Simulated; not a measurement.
In DFT-r²SCAN with PAW potentials, W in the bcc (W type) structure (Im-3m) relaxes to a = 3.168 Å.

Electronic character: metallic (no gap). Gap from r²SCAN with spin–orbit coupling: none (metallic).

The bulk modulus is 319 GPa. The relaxed-ion elastic constants in GPa are C11 = 555, C12 = 202, C44 = 151. The elastic constants imply a Debye temperature near 382 K.

Measured, for comparison: a (Å) 3.160 [static lattice; 0 K; as given in Daniel Mejia-Rodriguez, S. B. Trickey, Physical review. B. (2018), arXiv:1807.09216] against 3.168; B₀ (GPa) 312 [static lattice; 0 K; as given in Vázquez-Parga, Fernández-Martínez, Viñes, J. Chem. Theory Comput. (2023), doi:10.1021/acs.jctc.3c00612] against 319; C11 (GPa) 533 [0 K or low temperature; 0 K; as given in Rui Wang, Xiaoxiao Ma, Linfeng Zhang et al., Physical Review Materials (2022), arXiv:2209.12322] against 555. The calculation is for a static lattice.

The r²SCAN relaxation kept the symmetry of its start. The run is not spin-polarised. As this level gives no gap, shear constants depend on the k-mesh and smearing (Fermi–Dirac, 0.1 eV here). Spin–orbit coupling is left out wherever it is not named.

Potentials: the later of the program's two PAW sets.
